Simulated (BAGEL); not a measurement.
# One shape, several levels: quartet CH

We compute a comparison of 4 runs (UHF/STO-3G, UHF/6-31G*, CASPT2(5,5)/6-31G*, FCI/STO-3G) of quartet CH. 

The calculation is run with BAGEL 1.2.2.

8 further runs of the same task are left out: 8 set aside as unsound or not needed.

**What is known from experiment.**

**Q: What was measured, and how?**

A: Both sources treat gas-phase CH. One fits rovibronic lines from laboratory and stellar spectra together [1]. The other records the C²Σ⁺–X²Π bands by pulsed cavity ring-down spectroscopy in a supersonic acetylene/argon slit-jet plasma, and fits them jointly with earlier lines [2]. Uncertainties on the fitted constants are one standard deviation. Values are for ¹²CH unless ¹³CH is named.

**Q: How long is the bond?**

A: In the X²Π ground state the equilibrium length is 1.1198 Å [1]. It is 1.1037 Å in A²Δ and 1.1637 Å in B²Σ⁻ [1]; the last appears to rest on two fitted levels, v = 0 and 1.

For C²Σ⁺ the sources disagree: 1.12777 Å [1] against 1.115798 ± 0.000017 Å [2]. The second is consistent with the equilibrium rotational constant of 14.5634 ± 0.0004 cm⁻¹ [2]. The first is the length that follows from the v = 0 constant, so it appears to be an r₀ value listed as r_e, and the shorter length is the one to compare with a computed minimum.

**Q: What are the rotational constants of the individual levels?**

A: For v = 0 they are 14.19225 ± 0.00006 cm⁻¹ in X²Π, 14.57906 ± 0.00006 cm⁻¹ in A²Δ and 12.6403 ± 0.0002 cm⁻¹ in B²Σ⁻ [1]. Ground-state ¹³CH has 14.1084 ± 0.0001 cm⁻¹ [1].

For C²Σ⁺, v = 0, the two fits give 14.25572 ± 0.00009 cm⁻¹ [1] and 14.25556 ± 0.00004 cm⁻¹ [2], the latter from a larger set of lines. The constant falls to 13.5144 ± 0.0003 cm⁻¹ in v = 1 and 12.6058 ± 0.0004 cm⁻¹ in v = 2 [2].

**Q: What are the vibrational frequencies?**

A: The ground-state fundamental lies at 2732.979 ± 0.001 cm⁻¹, and at 2725.167 ± 0.002 cm⁻¹ in ¹³CH [1]. The harmonic frequency of the ground state is 2860.92 cm⁻¹ [1]. Anharmonicity thus lowers the fundamental by 128 cm⁻¹, and a harmonic calculation is to be set against the higher figure.

The harmonic frequency is 2923.38 cm⁻¹ in A²Δ [1]. In C²Σ⁺ it is 2853.17 cm⁻¹ [1] or 2853.42 ± 0.03 cm⁻¹ [2].

**Q: What are the electronic and dissociation energies?**

A: Measured between potential minima, A²Δ lies 23148.74 cm⁻¹ above the ground state [1]. C²Σ⁺ lies 31809.64 cm⁻¹ [1] or 31809.54 ± 0.01 cm⁻¹ [2] above it. The C–X origin between the v = 0 levels is at 31791.6484 ± 0.0006 cm⁻¹ [2].

The spin-orbit constant for v = 0 is 28.143 ± 0.008 cm⁻¹ in ground-state ¹³CH and −1.102 ± 0.001 cm⁻¹ in A²Δ of ¹²CH [1].

The ground-state well depth D_e is 29374 ± 10 cm⁻¹, quoted from earlier work [1]. The dissociation energy from the lowest level, D₀, is given as 27960 ± 10 cm⁻¹ [1]. The two differ by the zero-point energy and do not appear to be independent determinations.

Sources

[1] "CH in stellar atmospheres: an extensive linelist" (2014, arXiv:1410.4005)
[2] "Cavity Ring-down UV spectroscopy of the C$^2\Sigma^+$-X$^2\Pi$ electronic transition of CH" (2019, arXiv:1905.00251)

The runs below aren't set against these values.

## 1. The molecule

The species is CH (2 atoms), meant as a quartet with charge 0. As SMILES of the parent species, `[CH]`. The shape is that of a PBE0-D4/def2-TZVP optimisation. That shape belongs to the parent species and isn't relaxed for this state.

Bond lengths: C1–H2 1.122 Å.

## 2. A single-point energy at UHF/STO-3G (density fitting with cc-pvqz-jkfit) (run 1)

calc.json

```json
{ "bagel" : [

{
  "title" : "molecule",
  "basis" : "sto-3g",
  "df_basis" : "cc-pvqz-jkfit",
  "angstrom" : true,
  "geometry" : [
    { "atom" : "C", "xyz" : [    0.000000,    0.000000,   -0.004060 ] },
    { "atom" : "H", "xyz" : [    0.000000,    0.000000,    1.118400 ] }
  ]
},
{
  "title" : "uhf",
  "nopen" : 3
},
{
  "title" : "print",
  "file" : "orbitals.molden",
  "orbitals" : true
}

]}
```

Run with:

```console
$ BAGEL_NUM_THREADS=1 BAGEL calc.json > calc.out
```

Log:

```text
* using 1 threads per process

  ===============================================================
  ===============================================================

  *** Geometry ***

  { "atom" : "C", "xyz" : [      0.000000,      0.000000,     -0.007672 ] },
  { "atom" : "H", "xyz" : [      0.000000,      0.000000,      2.113470 ] },

  Number of auxiliary basis functions:      157

  Since a DF basis is specified, we compute 2- and 3-index integrals:
    o Being stored without compression. Storage requirement is 0.000 GB

  Number of basis functions:        6
  Number of electrons      :        7

    * METHOD: MOLECULE                             0.01

  *** Open-shell HF ***

  === Nuclear Repulsion ===
     2.8286649538

      * DIIS with orbital gradients will be used.

  === UHF iteration (sto-3g) ===
      0        -37.74702692          0.06768682           0.00
      1        -37.77707168          0.03623163           0.00
      2        -37.78520641          0.02135252           0.00
      3        -37.79001112          0.00084855           0.00
      4        -37.79019948          0.00075520           0.00
      5        -37.79031739          0.00023360           0.00
      6        -37.79032978          0.00001461           0.00
      7        -37.79032980          0.00000401           0.00
      8        -37.79032980          0.00000022           0.00
      9        -37.79032980          0.00000004           0.00
     10        -37.79032980          0.00000000           0.00
    * SCF iteration converged.

    * S^2 (UHF) is 3.7544

    * Permanent dipole moment:
           (   -0.000000,     0.000000,    -0.019108) a.u.

    * METHOD: UHF                                  0.02

    * METHOD: PRINT                                0.00

  ===============================================================
```

It took 0.18 s on 1 thread of Arm Neoverse V2, shared host.

## 3. A single-point energy at UHF/6-31G(d) (density fitting with cc-pvqz-jkfit, spherical functions) (run 2)

hf.json

```json
{ "bagel": [

{
  "title": "molecule",
  "basis": "6-31gs.json",
  "df_basis": "cc-pvqz-jkfit",
  "angstrom": "true",
  "geometry": [
    { "atom": "C", "xyz": [       0.000000,       0.000000,      -0.004060 ] },
    { "atom": "H", "xyz": [       0.000000,       0.000000,       1.118400 ] }
  ]
},

{
  "title": "uhf",
  "nopen": 3
},

{
  "title": "print",
  "file": "orbitals.molden",
  "orbitals": "true"
}

]}
```

The basis set 6-31G* is read from a file made from the Basis Set Exchange's data (not shown).

Run with:

```console
$ BAGEL_NUM_THREADS=1 BAGEL hf.json > hf.out
```

Log:

```text
* using 1 threads per process

  ===============================================================
  ===============================================================

  *** Geometry ***

  { "atom" : "C", "xyz" : [      0.000000,      0.000000,     -0.007672 ] },
  { "atom" : "H", "xyz" : [      0.000000,      0.000000,      2.113470 ] },

  Number of auxiliary basis functions:      157

  Since a DF basis is specified, we compute 2- and 3-index integrals:
    o Being stored without compression. Storage requirement is 0.000 GB

  Number of basis functions:       16
  Number of electrons      :        7

    * METHOD: MOLECULE                             0.01

  *** Open-shell HF ***

  === Nuclear Repulsion ===
     2.8286649538

      * DIIS with orbital gradients will be used.

  === UHF iteration (6-31gs.json) ===
      0        -38.22766732          0.04545948           0.00
      1        -38.25996904          0.02302962           0.00
      2        -38.26867299          0.01424802           0.00
      3        -38.27385715          0.00238812           0.00
      4        -38.27415714          0.00084321           0.00
      5        -38.27421008          0.00031267           0.00
      6        -38.27422842          0.00009237           0.00
      7        -38.27422984          0.00002047           0.00
      8        -38.27422993          0.00000759           0.00
      9        -38.27422994          0.00000092           0.00
     10        -38.27422994          0.00000021           0.00
     11        -38.27422994          0.00000003           0.00
     12        -38.27422994          0.00000001           0.00
    * SCF iteration converged.

    * S^2 (UHF) is 3.7540

    * Permanent dipole moment:
           (   -0.000000,    -0.000000,    -0.226310) a.u.

    * METHOD: UHF                                  0.02

    * METHOD: PRINT                                0.00

  ===============================================================
```

It took 0.18 s on 1 thread of Arm Neoverse V2, shared host.

Run 3 isn't shown in full; the table further down has it.

## 4. The energy at FCI/STO-3G (density fitting with cc-pvqz-jkfit) (run 4)

calc.json

```json
{ "bagel": [

{
  "title": "molecule",
  "basis": "sto-3g",
  "df_basis": "cc-pvqz-jkfit",
  "angstrom": true,
  "geometry": [
    { "atom": "C", "xyz": [    0.000000,    0.000000,   -0.004060 ] },
    { "atom": "H", "xyz": [    0.000000,    0.000000,    1.118400 ] }
  ]
},
{
  "title": "hf",
  "charge": 1
},
{
  "title": "fci",
  "nstate": 1,
  "ncore": 1,
  "nspin": 3
}

]}
```

Run with:

```console
$ BAGEL_NUM_THREADS=1 BAGEL calc.json > calc.out
```

Log:

```text
* using 1 threads per process

  ===============================================================
  ===============================================================

  *** Geometry ***

  { "atom" : "C", "xyz" : [      0.000000,      0.000000,     -0.007672 ] },
  { "atom" : "H", "xyz" : [      0.000000,      0.000000,      2.113470 ] },

  Number of auxiliary basis functions:      157

  Since a DF basis is specified, we compute 2- and 3-index integrals:
    o Being stored without compression. Storage requirement is 0.000 GB

  Number of basis functions:        6
  Number of electrons      :        7

    * METHOD: MOLECULE                             0.01

  *** RHF ***

  === Nuclear Repulsion ===
     2.8286649538

      * DIIS with orbital gradients will be used.

  === RHF iteration (sto-3g) ===
      0        -37.42260671          0.04530056           0.00
      1        -37.45317795          0.00473619           0.00
      2        -37.45360250          0.00035950           0.00
      3        -37.45360672          0.00002342           0.00
      4        -37.45360672          0.00000068           0.00
      5        -37.45360672          0.00000000           0.00
    * SCF iteration converged.

    * Permanent dipole moment:
           (   -0.000000,     0.000000,    -0.576692) a.u.

    * METHOD: HF                                   0.01

  ---------------------------
        FCI calculation
  ---------------------------

  Performs exactly the same way as Knowles & Handy 1984 CPL

  o alpha-beta strings
      length:            10
  o size of the space
      determinant space:  25
      spin-adapted space: 24

  o single displacement lists (alpha)
      length:            40
  o single displacement lists (beta)
      length:            25

     guess   0:   closed 1....                open .111.

  === FCI iteration ===

      0  0       -37.74644972     4.80e-02      0.00
      1  0       -37.80846190     1.06e-02      0.00
      2  0       -37.81088171     2.69e-03      0.00
      3  0       -37.81115530     4.75e-04      0.00
      4  0       -37.81115966     4.81e-05      0.00
      5  0       -37.81115971     7.32e-06      0.00
      6  0       -37.81115971     4.87e-07      0.00
      7  0       -37.81115971     3.32e-08      0.00
      8  0 *     -37.81115971     2.53e-15      0.00

     * ci vector, state   0, <S^2> = 3.7500
       2aaa.     0.9563769669
       a2aa.     0.2149022544
       aaaab    -0.1331311138
       baaaa     0.0769700428
       .aaa2     0.0616121755
       2.aaa    -0.0525193263

    * METHOD: FCI                                  0.00

  ===============================================================
```

Wall time 0.18 s (1 thread of Arm Neoverse V2, shared host).

## 5. The series

```csv
run,level,iteration cap,active rule,energy (Eh),wall time
1,UHF/STO-3G (density fitting with cc-pvqz-jkfit),–,–,-37.790330,0.18 s
2,"UHF/6-31G* (density fitting with cc-pvqz-jkfit, spherical functions)",–,–,-38.274230,0.18 s
3,"CASPT2(5,5)/6-31G* (density fitting with cc-pvqz-jkfit, spherical functions)",200,valence,-38.340388,0.28 s
4,FCI/STO-3G (density fitting with cc-pvqz-jkfit),–,–,-37.811160,0.18 s
```

## 6. What came out

| quantity | value |
| --- | --- |
| run 4: total energy | -37.81116 Eh |

In words: Against full CI in this basis: UHF +20.8 mEh. In runs 1, 4 the basis is minimal, so the values are rough. All runs together took 0.82 s, the longest 0.28 s.
